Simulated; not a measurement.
# AlF2 (doublet): PBE, BLYP, r2SCAN, B97M-V, PBE0, B3LYP, wB97M-V over vertical spin and charge gaps, def2-QZVPP

Aim: run AlF2 (doublet) with these functionals over vertical spin and charge gaps, and hold them against the top wave-function level at the same points.

The runs use an electronic-structure code, Gaussian basis; def2-QZVPP, all electrons in the functionals.

To be run: PBE, BLYP, r2SCAN, B97M-V, PBE0, B3LYP, wB97M-V, at charge 0, doublet; charge 0, quartet; charge 1, singlet; charge 1, triplet.

2 further runs of the same task are left out: 2 set aside as unsound or not needed.

### Step 1. The system

The geometry is a PBE0/def2-TZVP stationary point (not a proven minimum).

3 atoms, charge 0, spin multiplicity 2.

Atoms are counted from 1 here; the program's logs count them from 0.

Bond lengths: Al1–F2 1.647 Å, Al1–F3 1.647 Å. Angles: F2–Al1–F3 119.7°.

No dispersion term is added; B97M-V, wB97M-V hold VV10 nonlocal correlation. B3LYP takes the VWN-RPA correlation.

The geometry shown and the zero of energy belong to the point charge 0, doublet. The yardstick, UCCSD(T), and other wave-function levels (R restricted, U unrestricted, valence and pair active spaces) come from earlier runs.

### Step 2. PBE, charge 0, doublet

File in.yaml:

```yaml
crystal:
  periodic: [false, false, false]
  atoms:
    - {symbol: Al, position_ang: [0.000000, -0.483815, 0.000000]}
    - {symbol: F, position_ang: [0.000000, 0.343557, -1.423547]}
    - {symbol: F, position_ang: [0.000000, 0.343557, 1.423547]}
basis:
  gaussian: {orbitals: "def2-QZVPP.json"}
magnetization: {spin_polarized: true, initial_magnetization: 1}
hamiltonian: {xc: {name: PBE}}
output: {orbitals: {seedname: orbitals}}
```

Started as:

```
dft run in.yaml --threads 1 --pin off --events-out ev --progress --plain --max-ram 2393MiB
```

The program printed, shortened:

```text
Functional definition: PBE
  name "PBE"
  cite "Perdew, Burke & Ernzerhof, Phys. Rev. Lett. 77, 3865 (1996) doi:10.1103/PhysRevLett.77.3865"
  parent pbe
[...]
720 factors; their error is unknown
[...]
mean field -12028.03516538 eV, -442.0221394327 hartree, gradient 1.6e-5 eV, S^2 0.750966; 0 other end points of the search recorded, 0 dependent functions left out
reference -12028.03520791 eV, -442.0221409955 hartree; 16, 15 occupied and 168, 169 virtual orbitals, 720 factors
Total energy: -12028.03520791 eV, -442.0221409955 hartree
```

Run time: 3.5 s. Hardware: 1 thread of Arm Neoverse V2, shared host.

From the report: ⟨S²⟩ of the determinant 0.751 (pure doublet: 0.75).

### Step 3. PBE, charge 0, quartet

Changes to in.yaml since step 2:

```diff
@@ -8,3 +8,3 @@
   gaussian: {orbitals: "def2-QZVPP.json"}
-magnetization: {spin_polarized: true, initial_magnetization: 1}
+magnetization: {spin_polarized: true, initial_magnetization: 3}
 hamiltonian: {xc: {name: PBE}}
```

Same command.

The program printed, shortened:

```text
Functional definition: PBE
  name "PBE"
  cite "Perdew, Burke & Ernzerhof, Phys. Rev. Lett. 77, 3865 (1996) doi:10.1103/PhysRevLett.77.3865"
  parent pbe
[...]
720 factors; their error is unknown
[...]
mean field -12019.93503411 eV, -441.7244650988 hartree, gradient 1.2e-6 eV, S^2 3.751881; 12 other end points of the search recorded, 0 dependent functions left out
reference -12019.93508593 eV, -441.7244670032 hartree; 17, 14 occupied and 167, 170 virtual orbitals, 720 factors
Total energy: -12019.93508593 eV, -441.7244670032 hartree
```

Run time: 50 s. Hardware: 1 thread of Arm Neoverse V2, shared host; peak memory 0.38 GiB.

From the report: ⟨S²⟩ of the determinant 3.752 (pure quartet: 3.75).

From charge 0, doublet: +186.8 kcal/mol.

### Step 4. PBE, charge 1, singlet

Changes to in.yaml since step 3:

```diff
@@ -8,3 +8,3 @@
   gaussian: {orbitals: "def2-QZVPP.json"}
-magnetization: {spin_polarized: true, initial_magnetization: 3}
+total_charge: 1
 hamiltonian: {xc: {name: PBE}}
```

Launched as before.

The program printed, shortened:

```text
Functional definition: PBE
  name "PBE"
  cite "Perdew, Burke & Ernzerhof, Phys. Rev. Lett. 77, 3865 (1996) doi:10.1103/PhysRevLett.77.3865"
  parent pbe
[...]
720 factors; their error is unknown
[...]
mean field -12018.54716580 eV, -441.6734618792 hartree, gradient 5.7e-5 eV, S^2 0.000000; 0 other end points of the search recorded, 0 dependent functions left out
reference -12018.54719486 eV, -441.6734629473 hartree; 15, 15 occupied and 169, 169 virtual orbitals, 720 factors
Total energy: -12018.54719486 eV, -441.6734629473 hartree
```

Wall time 1.9 s (1 thread of Arm Neoverse V2, shared host).

From charge 0, doublet: +218.8 kcal/mol.

### Step 5. PBE, charge 1, triplet

Changes to in.yaml since step 4:

```diff
@@ -9,2 +9,3 @@
 total_charge: 1
+magnetization: {spin_polarized: true, initial_magnetization: 2}
 hamiltonian: {xc: {name: PBE}}
```

Launched as before.

The program printed, shortened:

```text
Functional definition: PBE
  name "PBE"
  cite "Perdew, Burke & Ernzerhof, Phys. Rev. Lett. 77, 3865 (1996) doi:10.1103/PhysRevLett.77.3865"
  parent pbe
[...]
720 factors; their error is unknown
[...]
mean field -12014.24411441 eV, -441.5153276573 hartree, gradient 2.9e-6 eV, S^2 2.002770; 14 other end points of the search recorded, 0 dependent functions left out
reference -12014.24415426 eV, -441.5153291217 hartree; 16, 14 occupied and 168, 170 virtual orbitals, 720 factors
Total energy: -12014.24415426 eV, -441.5153291217 hartree
```

Run time: 32 s. Hardware: 1 thread of Arm Neoverse V2, shared host; peak memory 0.38 GiB.

From the report: ⟨S²⟩ of the determinant 2.003 (pure triplet: 2.00).

From charge 0, doublet: +318.0 kcal/mol.

### Step 6. BLYP, charge 0, doublet

Changes to in.yaml since step 5:

```diff
@@ -8,5 +8,3 @@
   gaussian: {orbitals: "def2-QZVPP.json"}
-total_charge: 1
-magnetization: {spin_polarized: true, initial_magnetization: 2}
-hamiltonian: {xc: {name: PBE}}
-output: {orbitals: {seedname: orbitals}}
+magnetization: {spin_polarized: true, initial_magnetization: 1}
+hamiltonian: {xc: {name: BLYP}}
```

Same command.

The program printed, shortened:

```text
Functional definition: BLYP
  name "BLYP"
  cite "Becke, Phys. Rev. A 38, 3098 (1988) doi:10.1103/PhysRevA.38.3098"
  cite "Lee, Yang & Parr, Phys. Rev. B 37, 785 (1988) doi:10.1103/PhysRevB.37.785"
[...]
720 factors; their error is unknown
[...]
mean field -12036.84483527 eV, -442.3458888296 hartree, gradient 1.7e-5 eV, S^2 0.750724; 0 other end points of the search recorded, 0 dependent functions left out
reference -12036.84511589 eV, -442.3458991425 hartree; 16, 15 occupied and 168, 169 virtual orbitals, 720 factors
Total energy: -12036.84511589 eV, -442.3458991425 hartree
```

Wall time 4.4 s (1 thread of Arm Neoverse V2, shared host).

From the report: ⟨S²⟩ of the determinant 0.751 (pure doublet: 0.75).

### Step 7. BLYP, charge 0, quartet

Changes to in.yaml since step 6:

```diff
@@ -8,3 +8,3 @@
   gaussian: {orbitals: "def2-QZVPP.json"}
-magnetization: {spin_polarized: true, initial_magnetization: 1}
+magnetization: {spin_polarized: true, initial_magnetization: 3}
 hamiltonian: {xc: {name: BLYP}}
```

The command is unchanged.

The program printed, shortened:

```text
Functional definition: BLYP
  name "BLYP"
  cite "Becke, Phys. Rev. A 38, 3098 (1988) doi:10.1103/PhysRevA.38.3098"
  cite "Lee, Yang & Parr, Phys. Rev. B 37, 785 (1988) doi:10.1103/PhysRevB.37.785"
[...]
720 factors; their error is unknown
[...]
mean field -12028.60655026 eV, -442.0431374397 hartree, gradient 4.2e-6 eV, S^2 3.752476; 15 other end points of the search recorded, 0 dependent functions left out
reference -12028.60683913 eV, -442.0431480557 hartree; 17, 14 occupied and 167, 170 virtual orbitals, 720 factors
Total energy: -12028.60683913 eV, -442.0431480557 hartree
```

It took 58 s on 1 thread of Arm Neoverse V2, shared host; peak memory 0.39 GiB.

From the report: ⟨S²⟩ of the determinant 3.752 (pure quartet: 3.75).

From charge 0, doublet: +190.0 kcal/mol.

### Step 8. BLYP, charge 1, singlet

Changes to in.yaml since step 7:

```diff
@@ -8,3 +8,3 @@
   gaussian: {orbitals: "def2-QZVPP.json"}
-magnetization: {spin_polarized: true, initial_magnetization: 3}
+total_charge: 1
 hamiltonian: {xc: {name: BLYP}}
```

The command is unchanged.

The program printed, shortened:

```text
Functional definition: BLYP
  name "BLYP"
  cite "Becke, Phys. Rev. A 38, 3098 (1988) doi:10.1103/PhysRevA.38.3098"
  cite "Lee, Yang & Parr, Phys. Rev. B 37, 785 (1988) doi:10.1103/PhysRevB.37.785"
[...]
720 factors; their error is unknown
[...]
mean field -12027.43626675 eV, -442.0001303139 hartree, gradient 8.0e-6 eV, S^2 0.000000; 0 other end points of the search recorded, 0 dependent functions left out
reference -12027.43650925 eV, -442.0001392257 hartree; 15, 15 occupied and 169, 169 virtual orbitals, 720 factors
Total energy: -12027.43650925 eV, -442.0001392257 hartree
```

Wall time 2.5 s (1 thread of Arm Neoverse V2, shared host).

From charge 0, doublet: +217.0 kcal/mol.

### Step 9. BLYP, charge 1, triplet

Changes to in.yaml since step 8:

```diff
@@ -9,2 +9,3 @@
 total_charge: 1
+magnetization: {spin_polarized: true, initial_magnetization: 2}
 hamiltonian: {xc: {name: BLYP}}
```

Launched as before.

The program printed, shortened:

```text
Functional definition: BLYP
  name "BLYP"
  cite "Becke, Phys. Rev. A 38, 3098 (1988) doi:10.1103/PhysRevA.38.3098"
  cite "Lee, Yang & Parr, Phys. Rev. B 37, 785 (1988) doi:10.1103/PhysRevB.37.785"
[...]
720 factors; their error is unknown
[...]
mean field -12023.14600281 eV, -441.8424660224 hartree, gradient 7.9e-7 eV, S^2 2.003172; 14 other end points of the search recorded, 0 dependent functions left out
reference -12023.14626338 eV, -441.8424755980 hartree; 16, 14 occupied and 168, 170 virtual orbitals, 720 factors
Total energy: -12023.14626338 eV, -441.8424755980 hartree
```

Run time: 36 s. Hardware: 1 thread of Arm Neoverse V2, shared host; peak memory 0.38 GiB.

From the report: ⟨S²⟩ of the determinant 2.003 (pure triplet: 2.00).

From charge 0, doublet: +315.9 kcal/mol.

### Step 10. r2SCAN, charge 0, doublet

Changes to in.yaml since step 9:

```diff
@@ -8,4 +8,3 @@
   gaussian: {orbitals: "def2-QZVPP.json"}
-total_charge: 1
-magnetization: {spin_polarized: true, initial_magnetization: 2}
-hamiltonian: {xc: {name: BLYP}}
+magnetization: {spin_polarized: true, initial_magnetization: 1}
+hamiltonian: {xc: {name: r2SCAN}}
```

Launched as before.

The program printed, shortened:

```text
Functional definition: r2SCAN
  name "r2SCAN"
  cite "Furness, Kaplan, Ning, Perdew & Sun, J. Phys. Chem. Lett. 11, 8208 (2020) doi:10.1021/acs.jpclett.0c02405"
  cite "Furness, Kaplan, Ning, Perdew & Sun, J. Phys. Chem. Lett. 11, 9248 (2020) doi:10.1021/acs.jpclett.0c03077"
  parent r2scan
[...]
720 factors; their error is unknown
[...]
mean field -12033.94980814 eV, -442.2394985450 hartree, gradient 2.2e-5 eV, S^2 0.751587; 0 other end points of the search recorded, 0 dependent functions left out
reference -12033.94982408 eV, -442.2394991308 hartree; 16, 15 occupied and 168, 169 virtual orbitals, 720 factors
Total energy: -12033.94982408 eV, -442.2394991308 hartree
```

Run time: 8.5 s. Hardware: 1 thread of Arm Neoverse V2, shared host.

From the report: ⟨S²⟩ of the determinant 0.752 (pure doublet: 0.75).

### Step 11. r2SCAN, charge 0, quartet

Changes to in.yaml since step 10:

```diff
@@ -8,3 +8,3 @@
   gaussian: {orbitals: "def2-QZVPP.json"}
-magnetization: {spin_polarized: true, initial_magnetization: 1}
+magnetization: {spin_polarized: true, initial_magnetization: 3}
 hamiltonian: {xc: {name: r2SCAN}}
```

The command is unchanged.

The program printed, shortened:

```text
Functional definition: r2SCAN
  name "r2SCAN"
  cite "Furness, Kaplan, Ning, Perdew & Sun, J. Phys. Chem. Lett. 11, 8208 (2020) doi:10.1021/acs.jpclett.0c02405"
  cite "Furness, Kaplan, Ning, Perdew & Sun, J. Phys. Chem. Lett. 11, 9248 (2020) doi:10.1021/acs.jpclett.0c03077"
  parent r2scan
[...]
720 factors; their error is unknown
[...]
mean field -12025.72485938 eV, -441.9372372530 hartree, gradient 1.6e-6 eV, S^2 3.755382; 17 other end points of the search recorded, 0 dependent functions left out
reference -12025.72488279 eV, -441.9372381136 hartree; 17, 14 occupied and 167, 170 virtual orbitals, 720 factors
Total energy: -12025.72488279 eV, -441.9372381136 hartree
```

Wall time 1.9 min (1 thread of Arm Neoverse V2, shared host); peak memory 0.44 GiB.

From the report: ⟨S²⟩ of the determinant 3.755 (pure quartet: 3.75).

From charge 0, doublet: +189.7 kcal/mol.

### Step 12. r2SCAN, charge 1, singlet

Changes to in.yaml since step 11:

```diff
@@ -8,3 +8,3 @@
   gaussian: {orbitals: "def2-QZVPP.json"}
-magnetization: {spin_polarized: true, initial_magnetization: 3}
+total_charge: 1
 hamiltonian: {xc: {name: r2SCAN}}
```

The command is unchanged.

The program printed, shortened:

```text
Functional definition: r2SCAN
  name "r2SCAN"
  cite "Furness, Kaplan, Ning, Perdew & Sun, J. Phys. Chem. Lett. 11, 8208 (2020) doi:10.1021/acs.jpclett.0c02405"
  cite "Furness, Kaplan, Ning, Perdew & Sun, J. Phys. Chem. Lett. 11, 9248 (2020) doi:10.1021/acs.jpclett.0c03077"
  parent r2scan
[...]
720 factors; their error is unknown
[...]
mean field -12024.35030535 eV, -441.8867233243 hartree, gradient 1.9e-5 eV, S^2 0.000000; 0 other end points of the search recorded, 0 dependent functions left out
reference -12024.35031346 eV, -441.8867236222 hartree; 15, 15 occupied and 169, 169 virtual orbitals, 720 factors
Total energy: -12024.35031346 eV, -441.8867236222 hartree
```

Run time: 3.9 s. Hardware: 1 thread of Arm Neoverse V2, shared host.

From charge 0, doublet: +221.4 kcal/mol.

### Step 13. r2SCAN, charge 1, triplet

Changes to in.yaml since step 12:

```diff
@@ -9,2 +9,3 @@
 total_charge: 1
+magnetization: {spin_polarized: true, initial_magnetization: 2}
 hamiltonian: {xc: {name: r2SCAN}}
```

Same command.

The program printed, shortened:

```text
Functional definition: r2SCAN
  name "r2SCAN"
  cite "Furness, Kaplan, Ning, Perdew & Sun, J. Phys. Chem. Lett. 11, 8208 (2020) doi:10.1021/acs.jpclett.0c02405"
  cite "Furness, Kaplan, Ning, Perdew & Sun, J. Phys. Chem. Lett. 11, 9248 (2020) doi:10.1021/acs.jpclett.0c03077"
  parent r2scan
[...]
720 factors; their error is unknown
[...]
mean field -12019.96828540 eV, -441.7256870614 hartree, gradient 5.2e-6 eV, S^2 2.006231; 14 other end points of the search recorded, 0 dependent functions left out
reference -12019.96829848 eV, -441.7256875419 hartree; 16, 14 occupied and 168, 170 virtual orbitals, 720 factors
Total energy: -12019.96829848 eV, -441.7256875419 hartree
```

It took 100 s on 1 thread of Arm Neoverse V2, shared host; peak memory 0.42 GiB.

From the report: ⟨S²⟩ of the determinant 2.006 (pure triplet: 2.00).

From charge 0, doublet: +322.4 kcal/mol.

### Step 14. B97M-V, charge 0, doublet

Changes to in.yaml since step 13:

```diff
@@ -8,4 +8,3 @@
   gaussian: {orbitals: "def2-QZVPP.json"}
-total_charge: 1
-magnetization: {spin_polarized: true, initial_magnetization: 2}
-hamiltonian: {xc: {name: r2SCAN}}
+magnetization: {spin_polarized: true, initial_magnetization: 1}
+hamiltonian: {xc: {name: B97M-V}}
```

Same command.

The program printed, shortened:

```text
Functional definition: B97M-V
  name "B97M-V"
  cite "Mardirossian & Head-Gordon, J. Chem. Phys. 142, 074111 (2015) doi:10.1063/1.4907719"
  cite "Becke, J. Chem. Phys. 107, 8554 (1997) doi:10.1063/1.475007"
  cite "Vydrov & Van Voorhis, J. Chem. Phys. 133, 244103 (2010) doi:10.1063/1.3521275"
  # Of w^i u^j: cxij and so on, Table III.
[...]
  gx(w, u) = cx00 + cx01*u + cx02*u^2 + (cx10 + cx11*u)*w
[...]
  gos(w, u) = cos00 + cos01*u + cos03*u^3 + cos10*w + cos32*w^3*u^2
[...]
      + integral(e_c_pw_mod_opposite_spin*gos(b97_w_opposite, b97_u_opposite)) + vv10(b, c)
720 factors; their error is unknown
[...]
mean field -12033.06789233 eV, -442.2070887369 hartree, gradient 7.8e-6 eV, S^2 0.750846; 0 other end points of the search recorded, 0 dependent functions left out
reference -12033.06795150 eV, -442.2070909112 hartree; 16, 15 occupied and 168, 169 virtual orbitals, 720 factors
Total energy: -12033.06795150 eV, -442.2070909112 hartree
```

Wall time 13 s (1 thread of Arm Neoverse V2, shared host); peak memory 0.29 GiB.

From the report: ⟨S²⟩ of the determinant 0.751 (pure doublet: 0.75).

### Step 15. B97M-V, charge 0, quartet

Changes to in.yaml since step 14:

```diff
@@ -8,3 +8,3 @@
   gaussian: {orbitals: "def2-QZVPP.json"}
-magnetization: {spin_polarized: true, initial_magnetization: 1}
+magnetization: {spin_polarized: true, initial_magnetization: 3}
 hamiltonian: {xc: {name: B97M-V}}
```

The command is unchanged.

The program printed, shortened:

```text
Functional definition: B97M-V
  name "B97M-V"
  cite "Mardirossian & Head-Gordon, J. Chem. Phys. 142, 074111 (2015) doi:10.1063/1.4907719"
  cite "Becke, J. Chem. Phys. 107, 8554 (1997) doi:10.1063/1.475007"
  cite "Vydrov & Van Voorhis, J. Chem. Phys. 133, 244103 (2010) doi:10.1063/1.3521275"
  # Of w^i u^j: cxij and so on, Table III.
[...]
  gx(w, u) = cx00 + cx01*u + cx02*u^2 + (cx10 + cx11*u)*w
[...]
  gos(w, u) = cos00 + cos01*u + cos03*u^3 + cos10*w + cos32*w^3*u^2
[...]
      + integral(e_c_pw_mod_opposite_spin*gos(b97_w_opposite, b97_u_opposite)) + vv10(b, c)
720 factors; their error is unknown
[...]
mean field -12024.58490676 eV, -441.8953447671 hartree, gradient 2.0e-6 eV, S^2 3.753480; 17 other end points of the search recorded, 0 dependent functions left out
reference -12024.58497817 eV, -441.8953473914 hartree; 17, 14 occupied and 167, 170 virtual orbitals, 720 factors
Total energy: -12024.58497817 eV, -441.8953473914 hartree
```

Wall time 4.5 min (1 thread of Arm Neoverse V2, shared host); peak memory 0.52 GiB.

From the report: ⟨S²⟩ of the determinant 3.753 (pure quartet: 3.75).

From charge 0, doublet: +195.6 kcal/mol.

### Step 16. B97M-V, charge 1, singlet

Changes to in.yaml since step 15:

```diff
@@ -8,3 +8,3 @@
   gaussian: {orbitals: "def2-QZVPP.json"}
-magnetization: {spin_polarized: true, initial_magnetization: 3}
+total_charge: 1
 hamiltonian: {xc: {name: B97M-V}}
```

Same command.

The program printed, shortened:

```text
Functional definition: B97M-V
  name "B97M-V"
  cite "Mardirossian & Head-Gordon, J. Chem. Phys. 142, 074111 (2015) doi:10.1063/1.4907719"
  cite "Becke, J. Chem. Phys. 107, 8554 (1997) doi:10.1063/1.475007"
  cite "Vydrov & Van Voorhis, J. Chem. Phys. 133, 244103 (2010) doi:10.1063/1.3521275"
  # Of w^i u^j: cxij and so on, Table III.
[...]
  gx(w, u) = cx00 + cx01*u + cx02*u^2 + (cx10 + cx11*u)*w
[...]
  gos(w, u) = cos00 + cos01*u + cos03*u^3 + cos10*w + cos32*w^3*u^2
[...]
      + integral(e_c_pw_mod_opposite_spin*gos(b97_w_opposite, b97_u_opposite)) + vv10(b, c)
720 factors; their error is unknown
[...]
mean field -12023.60626347 eV, -441.8593802894 hartree, gradient 4.0e-5 eV, S^2 0.000000; 0 other end points of the search recorded, 0 dependent functions left out
reference -12023.60630312 eV, -441.8593817466 hartree; 15, 15 occupied and 169, 169 virtual orbitals, 720 factors
Total energy: -12023.60630312 eV, -441.8593817466 hartree
```

Wall time 6.5 s (1 thread of Arm Neoverse V2, shared host).

From charge 0, doublet: +218.2 kcal/mol.

### Step 17. B97M-V, charge 1, triplet

Changes to in.yaml since step 16:

```diff
@@ -9,2 +9,3 @@
 total_charge: 1
+magnetization: {spin_polarized: true, initial_magnetization: 2}
 hamiltonian: {xc: {name: B97M-V}}
```

The command is unchanged.

The program printed, shortened:

```text
Functional definition: B97M-V
  name "B97M-V"
  cite "Mardirossian & Head-Gordon, J. Chem. Phys. 142, 074111 (2015) doi:10.1063/1.4907719"
  cite "Becke, J. Chem. Phys. 107, 8554 (1997) doi:10.1063/1.475007"
  cite "Vydrov & Van Voorhis, J. Chem. Phys. 133, 244103 (2010) doi:10.1063/1.3521275"
  # Of w^i u^j: cxij and so on, Table III.
[...]
  gx(w, u) = cx00 + cx01*u + cx02*u^2 + (cx10 + cx11*u)*w
[...]
  gos(w, u) = cos00 + cos01*u + cos03*u^3 + cos10*w + cos32*w^3*u^2
[...]
      + integral(e_c_pw_mod_opposite_spin*gos(b97_w_opposite, b97_u_opposite)) + vv10(b, c)
720 factors; their error is unknown
[...]
mean field -12019.11691053 eV, -441.6943996121 hartree, gradient 6.3e-6 eV, S^2 2.005945; 14 other end points of the search recorded, 0 dependent functions left out
reference -12019.11696829 eV, -441.6944017346 hartree; 16, 14 occupied and 168, 170 virtual orbitals, 720 factors
Total energy: -12019.11696829 eV, -441.6944017346 hartree
```

Wall time 1.9 min (1 thread of Arm Neoverse V2, shared host); peak memory 0.48 GiB.

From the report: ⟨S²⟩ of the determinant 2.006 (pure triplet: 2.00).

From charge 0, doublet: +321.7 kcal/mol.

### Step 18. PBE0, charge 0, doublet

Changes to in.yaml since step 17:

```diff
@@ -8,4 +8,4 @@
   gaussian: {orbitals: "def2-QZVPP.json"}
-total_charge: 1
-magnetization: {spin_polarized: true, initial_magnetization: 2}
-hamiltonian: {xc: {name: B97M-V}}
+magnetization: {spin_polarized: true, initial_magnetization: 1}
+hamiltonian: {xc: {name: PBE0}}
+output: {orbitals: {seedname: orbitals}}
```

Launched as before.

The program printed, shortened:

```text
Functional definition: PBE0
  name "PBE0"
  cite "Adamo & Barone, J. Chem. Phys. 110, 6158 (1999) doi:10.1063/1.478522"
  cite "Perdew, Burke & Ernzerhof, Phys. Rev. Lett. 77, 3865 (1996) doi:10.1103/PhysRevLett.77.3865"
  parent pbe
[...]
775 factors; their error is unknown
[...]
mean field -12028.49012895 eV, -442.0388590355 hartree, gradient 2.1e-5 eV, S^2 0.750928; 0 other end points of the search recorded, 0 dependent functions left out
reference -12028.49015998 eV, -442.0388601757 hartree; 16, 15 occupied and 168, 169 virtual orbitals, 775 factors
Total energy: -12028.49015998 eV, -442.0388601757 hartree
```

Run time: 5.5 s. Hardware: 1 thread of Arm Neoverse V2, shared host; peak memory 0.33 GiB.

From the report: ⟨S²⟩ of the determinant 0.751 (pure doublet: 0.75).

### Step 19. PBE0, charge 0, quartet

Changes to in.yaml since step 18:

```diff
@@ -8,3 +8,3 @@
   gaussian: {orbitals: "def2-QZVPP.json"}
-magnetization: {spin_polarized: true, initial_magnetization: 1}
+magnetization: {spin_polarized: true, initial_magnetization: 3}
 hamiltonian: {xc: {name: PBE0}}
```

Launched as before.

The program printed, shortened:

```text
Functional definition: PBE0
  name "PBE0"
  cite "Adamo & Barone, J. Chem. Phys. 110, 6158 (1999) doi:10.1063/1.478522"
  cite "Perdew, Burke & Ernzerhof, Phys. Rev. Lett. 77, 3865 (1996) doi:10.1103/PhysRevLett.77.3865"
  parent pbe
[...]
775 factors; their error is unknown
[...]
mean field -12019.92743010 eV, -441.7241856567 hartree, gradient 8.0e-6 eV, S^2 3.759700; 4 other end points of the search recorded, 0 dependent functions left out
reference -12019.92746940 eV, -441.7241871010 hartree; 17, 14 occupied and 167, 170 virtual orbitals, 775 factors
Total energy: -12019.92746940 eV, -441.7241871010 hartree
```

Wall time 20 s (1 thread of Arm Neoverse V2, shared host); peak memory 0.46 GiB.

From the report: ⟨S²⟩ of the determinant 3.760 (pure quartet: 3.75).

From charge 0, doublet: +197.5 kcal/mol.

[end of part 1 of 2]
